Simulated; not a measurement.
# BeF (doublet): PBE, r2SCAN, PBE0, B3LYP, BHLYP, CAM-B3LYP over a scan of the distance F1–Be2, cc-pVTZ, part 2 of 3

Gaussian basis; cc-pVTZ, all electrons in the functionals. Earlier steps stand in the parts before.

### 16 PBE0, 1.477 Å

The input, in.yaml:

```yaml
crystal:
  periodic: [false, false, false]
  atoms:
    - {symbol: F, position_ang: [0.000000, 0.000000, 0.000000]}
    - {symbol: Be, position_ang: [0.000000, 0.000000, 1.477000]}
basis:
  gaussian: {orbitals: cc-pVTZ}
magnetization: {spin_polarized: true, initial_magnetization: 1}
hamiltonian: {xc: {name: PBE0}}
output: {forces: true, orbitals: {seedname: orbitals}}
```

The run is started by

```console
> dft run in.yaml --threads 1 --pin off --events-out ev --progress --plain --max-ram 2393MiB
```

The log of the run (excerpt; [...] marks lines left out):

```text
Functional definition: PBE0
  name "PBE0"
  cite "Adamo & Barone, J. Chem. Phys. 110, 6158 (1999) doi:10.1063/1.478522"
  cite "Perdew, Burke & Ernzerhof, Phys. Rev. Lett. 77, 3865 (1996) doi:10.1103/PhysRevLett.77.3865"
  parent pbe
[...]
308 factors; their error is unknown
[...]
mean field -3116.31539293 eV, -114.5224783758 hartree, gradient 3.5e-5 eV, S^2 0.750906; 0 other end points of the search recorded, 0 dependent functions left out
[...]
reference -3116.31542247 eV, -114.5224794611 hartree; 7, 6 occupied and 53, 54 virtual orbitals, 308 factors
Total energy: -3116.31542247 eV, -114.5224794611 hartree
Atom 0 at     0.000000     0.000000     0.000000 Å, force    -0.000000    -0.000000     2.928424 eV/Å
Atom 1 at     0.000000     0.000000     1.477000 Å, force     0.000000     0.000000    -2.928424 eV/Å
Dipole moment:    -0.000000    -0.000000     0.324518 e Å
```

It took 1.1 s on 1 thread of Intel Xeon at 2.50GHz, shared host.

From the report: ⟨S²⟩ of the determinant 0.751 (pure doublet: 0.75).

From 1.370 Å: +4.2 kcal/mol.

### 17 PBE0, 1.917 Å

The input, in.yaml:

```yaml
crystal:
  periodic: [false, false, false]
  atoms:
    - {symbol: F, position_ang: [0.000000, 0.000000, 0.000000]}
    - {symbol: Be, position_ang: [0.000000, 0.000000, 1.917000]}
basis:
  gaussian: {orbitals: cc-pVTZ}
magnetization: {spin_polarized: true, initial_magnetization: 1}
hamiltonian: {xc: {name: PBE0}}
output: {orbitals: {seedname: orbitals}}
```

Launched as before.

The log of the run (excerpt; [...] marks lines left out):

```text
Functional definition: PBE0
  name "PBE0"
  cite "Adamo & Barone, J. Chem. Phys. 110, 6158 (1999) doi:10.1063/1.478522"
  cite "Perdew, Burke & Ernzerhof, Phys. Rev. Lett. 77, 3865 (1996) doi:10.1103/PhysRevLett.77.3865"
  parent pbe
[...]
308 factors; their error is unknown
[...]
mean field -3114.29416343 eV, -114.4481995615 hartree, gradient 1.5e-5 eV, S^2 0.751544; 0 other end points of the search recorded, 0 dependent functions left out
reference -3114.29419088 eV, -114.4482005703 hartree; 7, 6 occupied and 53, 54 virtual orbitals, 308 factors
Total energy: -3114.29419088 eV, -114.4482005703 hartree
```

Run time: 1.4 s. Hardware: 1 thread of Intel Xeon at 2.50GHz, shared host.

From the report: ⟨S²⟩ of the determinant 0.752 (pure doublet: 0.75).

From 1.370 Å: +50.8 kcal/mol.

### 18 PBE0, 2.510 Å

Edit in.yaml of step 17 so:

```diff
@@ -4,3 +4,3 @@
     - {symbol: F, position_ang: [0.000000, 0.000000, 0.000000]}
-    - {symbol: Be, position_ang: [0.000000, 0.000000, 1.917000]}
+    - {symbol: Be, position_ang: [0.000000, 0.000000, 2.510000]}
 basis:
```

The command is unchanged.

The log of the run (excerpt; [...] marks lines left out):

```text
Functional definition: PBE0
  name "PBE0"
  cite "Adamo & Barone, J. Chem. Phys. 110, 6158 (1999) doi:10.1063/1.478522"
  cite "Perdew, Burke & Ernzerhof, Phys. Rev. Lett. 77, 3865 (1996) doi:10.1103/PhysRevLett.77.3865"
  parent pbe
[...]
308 factors; their error is unknown
[...]
mean field -3111.94696470 eV, -114.3619415993 hartree, gradient 1.8e-5 eV, S^2 0.797160; 1 other end points of the search recorded, 0 dependent functions left out
reference -3111.94699044 eV, -114.3619425452 hartree; 7, 6 occupied and 53, 54 virtual orbitals, 308 factors
Total energy: -3111.94699044 eV, -114.3619425452 hartree
```

It took 1.9 s on 1 thread of Intel Xeon at 2.50GHz, shared host.

From the report: ⟨S²⟩ of the determinant 0.797 (pure doublet: 0.75).

From 1.370 Å: +104.9 kcal/mol.

### 19 PBE0, 3.647 Å

Edit in.yaml of step 18 so:

```diff
@@ -4,3 +4,3 @@
     - {symbol: F, position_ang: [0.000000, 0.000000, 0.000000]}
-    - {symbol: Be, position_ang: [0.000000, 0.000000, 2.510000]}
+    - {symbol: Be, position_ang: [0.000000, 0.000000, 3.647000]}
 basis:
```

Same command.

The log of the run (excerpt; [...] marks lines left out):

```text
Functional definition: PBE0
  name "PBE0"
  cite "Adamo & Barone, J. Chem. Phys. 110, 6158 (1999) doi:10.1063/1.478522"
  cite "Perdew, Burke & Ernzerhof, Phys. Rev. Lett. 77, 3865 (1996) doi:10.1103/PhysRevLett.77.3865"
  parent pbe
[...]
308 factors; their error is unknown
[...]
mean field -3110.65266832 eV, -114.3143770847 hartree, gradient 6.3e-6 eV, S^2 0.778893; 2 other end points of the search recorded, 0 dependent functions left out
reference -3110.65269359 eV, -114.3143780132 hartree; 7, 6 occupied and 53, 54 virtual orbitals, 308 factors
Total energy: -3110.65269359 eV, -114.3143780132 hartree
```

Wall time 3.2 s (1 thread of Intel Xeon at 2.50GHz, shared host).

From the report: ⟨S²⟩ of the determinant 0.779 (pure doublet: 0.75).

From 1.370 Å: +134.8 kcal/mol.

### 20 B3LYP, 1.210 Å

The input, in.yaml:

```yaml
crystal:
  periodic: [false, false, false]
  atoms:
    - {symbol: F, position_ang: [0.000000, 0.000000, 0.000000]}
    - {symbol: Be, position_ang: [0.000000, 0.000000, 1.210000]}
basis:
  gaussian: {orbitals: cc-pVTZ}
magnetization: {spin_polarized: true, initial_magnetization: 1}
hamiltonian: {xc: {name: B3LYP}}
```

Launched as before.

The log of the run (excerpt; [...] marks lines left out):

```text
Functional definition: B3LYP
  name "B3LYP"
  cite "Stephens, Devlin, Chabalowski & Frisch, J. Phys. Chem. 98, 11623 (1994) doi:10.1021/j100096a001"
  cite "Becke, Phys. Rev. A 38, 3098 (1988) doi:10.1103/PhysRevA.38.3098"
  cite "Lee, Yang & Parr, Phys. Rev. B 37, 785 (1988) doi:10.1103/PhysRevB.37.785"
  cite "Vosko, Wilk & Nusair, Can. J. Phys. 58, 1200 (1980) doi:10.1139/p80-159"
[...]
308 factors; their error is unknown
[...]
mean field -3119.48344532 eV, -114.6389021537 hartree, gradient 4.2e-5 eV, S^2 0.750485; 0 other end points of the search recorded, 0 dependent functions left out
reference -3119.48362882 eV, -114.6389088971 hartree; 7, 6 occupied and 53, 54 virtual orbitals, 308 factors
Total energy: -3119.48362882 eV, -114.6389088971 hartree
```

Wall time 1.5 s (1 thread of Intel Xeon at 2.50GHz, shared host).

From the report: ⟨S²⟩ of the determinant 0.750 (pure doublet: 0.75).

### 21 B3LYP, 1.370 Å

Edit in.yaml of step 20 so:

```diff
@@ -4,3 +4,3 @@
     - {symbol: F, position_ang: [0.000000, 0.000000, 0.000000]}
-    - {symbol: Be, position_ang: [0.000000, 0.000000, 1.210000]}
+    - {symbol: Be, position_ang: [0.000000, 0.000000, 1.370100]}
 basis:
```

The command is unchanged.

The log of the run (excerpt; [...] marks lines left out):

```text
Functional definition: B3LYP
  name "B3LYP"
  cite "Stephens, Devlin, Chabalowski & Frisch, J. Phys. Chem. 98, 11623 (1994) doi:10.1021/j100096a001"
  cite "Becke, Phys. Rev. A 38, 3098 (1988) doi:10.1103/PhysRevA.38.3098"
  cite "Lee, Yang & Parr, Phys. Rev. B 37, 785 (1988) doi:10.1103/PhysRevB.37.785"
  cite "Vosko, Wilk & Nusair, Can. J. Phys. 58, 1200 (1980) doi:10.1139/p80-159"
[...]
308 factors; their error is unknown
[...]
mean field -3120.09189733 eV, -114.6612623527 hartree, gradient 1.9e-5 eV, S^2 0.750480; 0 other end points of the search recorded, 0 dependent functions left out
reference -3120.09208024 eV, -114.6612690745 hartree; 7, 6 occupied and 53, 54 virtual orbitals, 308 factors
Total energy: -3120.09208024 eV, -114.6612690745 hartree
```

Run time: 1.3 s. Hardware: 1 thread of Intel Xeon at 2.50GHz, shared host.

From the report: ⟨S²⟩ of the determinant 0.750 (pure doublet: 0.75).

### 22 B3LYP, 1.477 Å

Edit in.yaml of step 21 so:

```diff
@@ -4,3 +4,3 @@
     - {symbol: F, position_ang: [0.000000, 0.000000, 0.000000]}
-    - {symbol: Be, position_ang: [0.000000, 0.000000, 1.370100]}
+    - {symbol: Be, position_ang: [0.000000, 0.000000, 1.477000]}
 basis:
```

Same command.

The log of the run (excerpt; [...] marks lines left out):

```text
Functional definition: B3LYP
  name "B3LYP"
  cite "Stephens, Devlin, Chabalowski & Frisch, J. Phys. Chem. 98, 11623 (1994) doi:10.1021/j100096a001"
  cite "Becke, Phys. Rev. A 38, 3098 (1988) doi:10.1103/PhysRevA.38.3098"
  cite "Lee, Yang & Parr, Phys. Rev. B 37, 785 (1988) doi:10.1103/PhysRevB.37.785"
  cite "Vosko, Wilk & Nusair, Can. J. Phys. 58, 1200 (1980) doi:10.1139/p80-159"
[...]
308 factors; their error is unknown
[...]
mean field -3119.91781991 eV, -114.6548651253 hartree, gradient 1.7e-5 eV, S^2 0.750494; 0 other end points of the search recorded, 0 dependent functions left out
reference -3119.91800191 eV, -114.6548718138 hartree; 7, 6 occupied and 53, 54 virtual orbitals, 308 factors
Total energy: -3119.91800191 eV, -114.6548718138 hartree
```

It took 1.4 s on 1 thread of Intel Xeon at 2.50GHz, shared host.

From the report: ⟨S²⟩ of the determinant 0.750 (pure doublet: 0.75).

From 1.370 Å: +4.0 kcal/mol.

### 23 B3LYP, 1.917 Å

Edit in.yaml of step 22 so:

```diff
@@ -4,3 +4,3 @@
     - {symbol: F, position_ang: [0.000000, 0.000000, 0.000000]}
-    - {symbol: Be, position_ang: [0.000000, 0.000000, 1.477000]}
+    - {symbol: Be, position_ang: [0.000000, 0.000000, 1.917000]}
 basis:
```

Same command.

The log of the run (excerpt; [...] marks lines left out):

```text
Functional definition: B3LYP
  name "B3LYP"
  cite "Stephens, Devlin, Chabalowski & Frisch, J. Phys. Chem. 98, 11623 (1994) doi:10.1021/j100096a001"
  cite "Becke, Phys. Rev. A 38, 3098 (1988) doi:10.1103/PhysRevA.38.3098"
  cite "Lee, Yang & Parr, Phys. Rev. B 37, 785 (1988) doi:10.1103/PhysRevB.37.785"
  cite "Vosko, Wilk & Nusair, Can. J. Phys. 58, 1200 (1980) doi:10.1139/p80-159"
[...]
308 factors; their error is unknown
[...]
mean field -3117.92505783 eV, -114.5816324699 hartree, gradient 8.9e-5 eV, S^2 0.751275; 0 other end points of the search recorded, 0 dependent functions left out
reference -3117.92523586 eV, -114.5816390121 hartree; 7, 6 occupied and 53, 54 virtual orbitals, 308 factors
Total energy: -3117.92523586 eV, -114.5816390121 hartree
```

Wall time 1.4 s (1 thread of Intel Xeon at 2.50GHz, shared host).

From the report: ⟨S²⟩ of the determinant 0.751 (pure doublet: 0.75).

From 1.370 Å: +50.0 kcal/mol.

### 24 B3LYP, 2.510 Å

Edit in.yaml of step 23 so:

```diff
@@ -4,3 +4,3 @@
     - {symbol: F, position_ang: [0.000000, 0.000000, 0.000000]}
-    - {symbol: Be, position_ang: [0.000000, 0.000000, 1.917000]}
+    - {symbol: Be, position_ang: [0.000000, 0.000000, 2.510000]}
 basis:
```

Launched as before.

The log of the run (excerpt; [...] marks lines left out):

```text
Functional definition: B3LYP
  name "B3LYP"
  cite "Stephens, Devlin, Chabalowski & Frisch, J. Phys. Chem. 98, 11623 (1994) doi:10.1021/j100096a001"
  cite "Becke, Phys. Rev. A 38, 3098 (1988) doi:10.1103/PhysRevA.38.3098"
  cite "Lee, Yang & Parr, Phys. Rev. B 37, 785 (1988) doi:10.1103/PhysRevB.37.785"
  cite "Vosko, Wilk & Nusair, Can. J. Phys. 58, 1200 (1980) doi:10.1139/p80-159"
[...]
308 factors; their error is unknown
[...]
mean field -3115.61668321 eV, -114.4968012673 hartree, gradient 7.9e-6 eV, S^2 0.784345; 1 other end points of the search recorded, 0 dependent functions left out
reference -3115.61685765 eV, -114.4968076778 hartree; 7, 6 occupied and 53, 54 virtual orbitals, 308 factors
Total energy: -3115.61685765 eV, -114.4968076778 hartree
```

Run time: 1.6 s. Hardware: 1 thread of Intel Xeon at 2.50GHz, shared host.

From the report: ⟨S²⟩ of the determinant 0.784 (pure doublet: 0.75).

From 1.370 Å: +103.2 kcal/mol.

### 25 B3LYP, 3.647 Å

Edit in.yaml of step 24 so:

```diff
@@ -4,3 +4,3 @@
     - {symbol: F, position_ang: [0.000000, 0.000000, 0.000000]}
-    - {symbol: Be, position_ang: [0.000000, 0.000000, 2.510000]}
+    - {symbol: Be, position_ang: [0.000000, 0.000000, 3.647000]}
 basis:
```

The command is unchanged.

The log of the run (excerpt; [...] marks lines left out):

```text
Functional definition: B3LYP
  name "B3LYP"
  cite "Stephens, Devlin, Chabalowski & Frisch, J. Phys. Chem. 98, 11623 (1994) doi:10.1021/j100096a001"
  cite "Becke, Phys. Rev. A 38, 3098 (1988) doi:10.1103/PhysRevA.38.3098"
  cite "Lee, Yang & Parr, Phys. Rev. B 37, 785 (1988) doi:10.1103/PhysRevB.37.785"
  cite "Vosko, Wilk & Nusair, Can. J. Phys. 58, 1200 (1980) doi:10.1139/p80-159"
[...]
308 factors; their error is unknown
[...]
mean field -3114.32424774 eV, -114.4493051395 hartree, gradient 6.3e-6 eV, S^2 0.768600; 2 other end points of the search recorded, 0 dependent functions left out
reference -3114.32443036 eV, -114.4493118507 hartree; 7, 6 occupied and 53, 54 virtual orbitals, 308 factors
Total energy: -3114.32443036 eV, -114.4493118507 hartree
```

Wall time 3 s (1 thread of Intel Xeon at 2.50GHz, shared host).

From the report: ⟨S²⟩ of the determinant 0.769 (pure doublet: 0.75).

From 1.370 Å: +133.0 kcal/mol.

### 26 BHLYP, 1.210 Å

The input, in.yaml:

```yaml
crystal:
  periodic: [false, false, false]
  atoms:
    - {symbol: F, position_ang: [0.000000, 0.000000, 0.000000]}
    - {symbol: Be, position_ang: [0.000000, 0.000000, 1.210000]}
basis:
  gaussian: {orbitals: cc-pVTZ}
magnetization: {spin_polarized: true, initial_magnetization: 1}
hamiltonian: {xc: {name: BHLYP}}
```

The command is unchanged.

The log of the run (excerpt; [...] marks lines left out):

```text
Functional definition: BHLYP
  name "BHLYP"
  cite "Becke, J. Chem. Phys. 98, 1372 (1993) doi:10.1063/1.464304"
  cite "Becke, Phys. Rev. A 38, 3098 (1988) doi:10.1103/PhysRevA.38.3098"
  cite "Lee, Yang & Parr, Phys. Rev. B 37, 785 (1988) doi:10.1103/PhysRevB.37.785"
[...]
339 factors; their error is unknown
[...]
mean field -3118.28750068 eV, -114.5949519988 hartree, gradient 1.5e-5 eV, S^2 0.750286; 0 other end points of the search recorded, 0 dependent functions left out
reference -3118.28762339 eV, -114.5949565083 hartree; 7, 6 occupied and 53, 54 virtual orbitals, 339 factors
Total energy: -3118.28762339 eV, -114.5949565083 hartree
```

It took 1.4 s on 1 thread of Intel Xeon at 2.50GHz, shared host.

From the report: ⟨S²⟩ of the determinant 0.750 (pure doublet: 0.75).

### 27 BHLYP, 1.370 Å

Edit in.yaml of step 26 so:

```diff
@@ -4,3 +4,3 @@
     - {symbol: F, position_ang: [0.000000, 0.000000, 0.000000]}
-    - {symbol: Be, position_ang: [0.000000, 0.000000, 1.210000]}
+    - {symbol: Be, position_ang: [0.000000, 0.000000, 1.370100]}
 basis:
```

Launched as before.

The log of the run (excerpt; [...] marks lines left out):

```text
Functional definition: BHLYP
  name "BHLYP"
  cite "Becke, J. Chem. Phys. 98, 1372 (1993) doi:10.1063/1.464304"
  cite "Becke, Phys. Rev. A 38, 3098 (1988) doi:10.1103/PhysRevA.38.3098"
  cite "Lee, Yang & Parr, Phys. Rev. B 37, 785 (1988) doi:10.1103/PhysRevB.37.785"
[...]
339 factors; their error is unknown
[...]
mean field -3118.82901660 eV, -114.6148523418 hartree, gradient 4.5e-5 eV, S^2 0.750260; 0 other end points of the search recorded, 0 dependent functions left out
reference -3118.82913872 eV, -114.6148568296 hartree; 7, 6 occupied and 53, 54 virtual orbitals, 339 factors
Total energy: -3118.82913872 eV, -114.6148568296 hartree
```

Wall time 1.3 s (1 thread of Intel Xeon at 2.50GHz, shared host).

From the report: ⟨S²⟩ of the determinant 0.750 (pure doublet: 0.75).

### 28 BHLYP, 1.477 Å

Edit in.yaml of step 27 so:

```diff
@@ -4,3 +4,3 @@
     - {symbol: F, position_ang: [0.000000, 0.000000, 0.000000]}
-    - {symbol: Be, position_ang: [0.000000, 0.000000, 1.370100]}
+    - {symbol: Be, position_ang: [0.000000, 0.000000, 1.477000]}
 basis:
```

Launched as before.

The log of the run (excerpt; [...] marks lines left out):

```text
Functional definition: BHLYP
  name "BHLYP"
  cite "Becke, J. Chem. Phys. 98, 1372 (1993) doi:10.1063/1.464304"
  cite "Becke, Phys. Rev. A 38, 3098 (1988) doi:10.1103/PhysRevA.38.3098"
  cite "Lee, Yang & Parr, Phys. Rev. B 37, 785 (1988) doi:10.1103/PhysRevB.37.785"
[...]
339 factors; their error is unknown
[...]
mean field -3118.61246831 eV, -114.6068943390 hartree, gradient 1.3e-5 eV, S^2 0.750282; 0 other end points of the search recorded, 0 dependent functions left out
reference -3118.61259084 eV, -114.6068988418 hartree; 7, 6 occupied and 53, 54 virtual orbitals, 339 factors
Total energy: -3118.61259084 eV, -114.6068988418 hartree
```

Run time: 1 s. Hardware: 1 thread of Intel Xeon at 2.50GHz, shared host.

From the report: ⟨S²⟩ of the determinant 0.750 (pure doublet: 0.75).

From 1.370 Å: +5.0 kcal/mol.

### 29 BHLYP, 1.917 Å

Edit in.yaml of step 28 so:

```diff
@@ -4,3 +4,3 @@
     - {symbol: F, position_ang: [0.000000, 0.000000, 0.000000]}
-    - {symbol: Be, position_ang: [0.000000, 0.000000, 1.477000]}
+    - {symbol: Be, position_ang: [0.000000, 0.000000, 1.917000]}
 basis:
```

The command is unchanged.

The log of the run (excerpt; [...] marks lines left out):

```text
Functional definition: BHLYP
  name "BHLYP"
  cite "Becke, J. Chem. Phys. 98, 1372 (1993) doi:10.1063/1.464304"
  cite "Becke, Phys. Rev. A 38, 3098 (1988) doi:10.1103/PhysRevA.38.3098"
  cite "Lee, Yang & Parr, Phys. Rev. B 37, 785 (1988) doi:10.1103/PhysRevB.37.785"
[...]
339 factors; their error is unknown
[...]
mean field -3116.47668509 eV, -114.5284057533 hartree, gradient 5.0e-5 eV, S^2 0.751872; 0 other end points of the search recorded, 0 dependent functions left out
reference -3116.47680512 eV, -114.5284101642 hartree; 7, 6 occupied and 53, 54 virtual orbitals, 339 factors
Total energy: -3116.47680512 eV, -114.5284101642 hartree
```

It took 1.4 s on 1 thread of Intel Xeon at 2.50GHz, shared host.

From the report: ⟨S²⟩ of the determinant 0.752 (pure doublet: 0.75).

From 1.370 Å: +54.2 kcal/mol.

### 30 BHLYP, 2.510 Å

Edit in.yaml of step 29 so:

```diff
@@ -4,3 +4,3 @@
     - {symbol: F, position_ang: [0.000000, 0.000000, 0.000000]}
-    - {symbol: Be, position_ang: [0.000000, 0.000000, 1.917000]}
+    - {symbol: Be, position_ang: [0.000000, 0.000000, 2.510000]}
 basis:
```

The command is unchanged.

The log of the run (excerpt; [...] marks lines left out):

```text
Functional definition: BHLYP
  name "BHLYP"
  cite "Becke, J. Chem. Phys. 98, 1372 (1993) doi:10.1063/1.464304"
  cite "Becke, Phys. Rev. A 38, 3098 (1988) doi:10.1103/PhysRevA.38.3098"
  cite "Lee, Yang & Parr, Phys. Rev. B 37, 785 (1988) doi:10.1103/PhysRevB.37.785"
[...]
339 factors; their error is unknown
[...]
mean field -3114.06770520 eV, -114.4398773752 hartree, gradient 4.8e-5 eV, S^2 0.830464; 1 other end points of the search recorded, 0 dependent functions left out
reference -3114.06782488 eV, -114.4398817734 hartree; 7, 6 occupied and 53, 54 virtual orbitals, 339 factors
Total energy: -3114.06782488 eV, -114.4398817734 hartree
```

It took 2.2 s on 1 thread of Intel Xeon at 2.50GHz, shared host.

From the report: ⟨S²⟩ of the determinant 0.830 (pure doublet: 0.75).

From 1.370 Å: +109.8 kcal/mol.

### 31 BHLYP, 3.647 Å

Edit in.yaml of step 30 so:

```diff
@@ -4,3 +4,3 @@
     - {symbol: F, position_ang: [0.000000, 0.000000, 0.000000]}
-    - {symbol: Be, position_ang: [0.000000, 0.000000, 2.510000]}
+    - {symbol: Be, position_ang: [0.000000, 0.000000, 3.647000]}
 basis:
```

Same command.

The log of the run (excerpt; [...] marks lines left out):

```text
Functional definition: BHLYP
  name "BHLYP"
  cite "Becke, J. Chem. Phys. 98, 1372 (1993) doi:10.1063/1.464304"
  cite "Becke, Phys. Rev. A 38, 3098 (1988) doi:10.1103/PhysRevA.38.3098"
  cite "Lee, Yang & Parr, Phys. Rev. B 37, 785 (1988) doi:10.1103/PhysRevB.37.785"
[...]
339 factors; their error is unknown
[...]
mean field -3113.07599733 eV, -114.4034327832 hartree, gradient 5.2e-6 eV, S^2 0.762650; 3 other end points of the search recorded, 0 dependent functions left out
reference -3113.07612170 eV, -114.4034373538 hartree; 7, 6 occupied and 53, 54 virtual orbitals, 339 factors
Total energy: -3113.07612170 eV, -114.4034373538 hartree
```

It took 3.9 s on 1 thread of Intel Xeon at 2.50GHz, shared host.

From the report: ⟨S²⟩ of the determinant 0.763 (pure doublet: 0.75).

From 1.370 Å: +132.7 kcal/mol.

### 32 CAM-B3LYP, 1.210 Å

The input, in.yaml:

```yaml
crystal:
  periodic: [false, false, false]
  atoms:
    - {symbol: F, position_ang: [0.000000, 0.000000, 0.000000]}
    - {symbol: Be, position_ang: [0.000000, 0.000000, 1.210000]}
basis:
  gaussian: {orbitals: cc-pVTZ}
magnetization: {spin_polarized: true, initial_magnetization: 1}
hamiltonian: {xc: {name: CAM-B3LYP}}
```

The command is unchanged.

The log of the run (excerpt; [...] marks lines left out):

```text
Functional definition: CAM-B3LYP
  name "CAM-B3LYP"
  cite "Yanai, Tew & Handy, Chem. Phys. Lett. 393, 51 (2004) doi:10.1016/j.cplett.2004.06.011"
  cite "Iikura, Tsuneda, Yanai & Hirao, J. Chem. Phys. 115, 3540 (2001) doi:10.1063/1.1383587"
  cite "Becke, Phys. Rev. A 38, 3098 (1988) doi:10.1103/PhysRevA.38.3098"
  cite "Lee, Yang & Parr, Phys. Rev. B 37, 785 (1988) doi:10.1103/PhysRevB.37.785"
[...]
  # Exact exchange under (alpha + beta erf(omega r))/r, Becke's under what is left of 1/r.
[...]
308 factors; their error is unknown
89 factors; integrals over basis functions are off by at most 5.7e-5 eV
[...]
mean field -3118.32794982 eV, -114.5964384772 hartree, gradient 1.8e-5 eV, S^2 0.750402; 0 other end points of the search recorded, 0 dependent functions left out
reference -3118.32803821 eV, -114.5964417257 hartree; 7, 6 occupied and 53, 54 virtual orbitals, 308 factors
Total energy: -3118.32803821 eV, -114.5964417257 hartree
```

Run time: 2 s. Hardware: 1 thread of Intel Xeon at 2.50GHz, shared host.

From the report: ⟨S²⟩ of the determinant 0.750 (pure doublet: 0.75).

[end of part 2 of 3]
